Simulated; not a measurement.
# BC+ (singlet): trial inputs and their diagnosis

1 input is run for BC+ (singlet) as typed; the log has to tell whether the result can be used and what must change.

Program: an electronic-structure code, Gaussian basis. Level of theory: the settings change from run to run. These are calculated values, not measurements.

16 further runs of the same task are left out: 1 for a mislabelled method, 1 for a known fault of the program, 5 that didn't finish, 9 set aside as unsound or not needed.

**1. The geometry**

The geometry is a PBE0/def2-TZVP stationary point (not a proven minimum) of the parent state, kept for this charge and spin.

2 atoms, charge 1, spin multiplicity 1.

Atoms are counted from 1 here; the program's logs count them from 0.

Bond lengths: B1–C2 1.489 Å.

**2. Input 1**

The input, in.yaml:

```yaml
crystal:
  periodic: [false, false, false]
  atoms:
    - {symbol: B, position_ang: [0.000000, 0.000000, 0.000000]}
    - {symbol: C, position_ang: [0.000000, 0.000000, 1.488912]}
basis:
  gaussian: {orbitals: "6-31++G**"}
total_charge: 1
magnetization: {spin_polarized: true, initial_magnetization: 4}
correlation: {method: mp2, electrons: outside_noble_gas}
accuracy: high
output: {forces: true}
```

On the command line:

```
$ dft run in.yaml --threads 1 --pin off --events-out ev --progress --plain --max-ram 2393MiB
```

The program printed:

```text
Functional definition: HF
  name "HF"
  cite "Fock, Z. Phys. 61, 126 (1930) doi:10.1007/BF01340294"
  parent pbe
  exchange = exact_x
  correlation = 0
664 factors; integrals over basis functions are off by at most 3.2e-9 eV
mean field evaluation 1: about -1685.6695 eV, gradient 1.4e1 eV
mean field evaluation 2: about -1685.6859 eV, gradient 1.4e1 eV
mean field evaluation 4: about -1687.1832 eV, gradient 1.8e0 eV
mean field evaluation 8: about -1687.2412 eV, gradient 4.1e-3 eV
mean field -1687.24115710 eV, -62.0049688703 hartree, gradient 5.4e-8 eV, S^2 6.002246; 0 other end points of the search recorded, 0 dependent functions left out
2 core orbitals not correlated: weight in the atoms' cores, before any rotation towards them, 1.000 or more for the frozen orbitals, at most 0.000 for the correlated occupied ones
reference -1687.24115710 eV, -62.0049688703 hartree; 5, 1 occupied and 31, 35 virtual orbitals, 664 factors
second order -2.22174939 eV of doubles, -0.00000000 eV of singles
the calculation of the forces begins
mean field evaluation 16: about -1687.2412 eV, gradient 5.4e-8 eV
Total energy: -1689.46290649 eV, -62.0866166546 hartree
Atom 0 at     0.000000     0.000000     0.000000 Å, force     0.000000    -0.000000     2.241595 eV/Å
Atom 1 at     0.000000     0.000000     1.488912 Å, force    -0.000000     0.000000    -2.241595 eV/Å
Dipole moment:    -0.000000     0.000000    -0.246769 e Å
```

It took 0.24 s on 1 thread of AMD EPYC 9R45, shared host.

**Diagnosis.** The run converged, which proves nothing about the input. Far too many unpaired electrons are asked for. Its energy belongs to the state of multiplicity 5, not to the singlet that was meant. Cure: set initial_magnetization to that of the wanted state.

**3. Summary**

| input | level | ended | cause | time |
| --- | --- | --- | --- | --- |
| 1 | MP2 on UHF/6-31++G** | converged | far too many unpaired electrons are asked for | 0.24 s |

1 converged. The input that converges on a wrong geometry or spin is the dangerous one: no error points at it, so geometry and ⟨S²⟩ have to be checked.
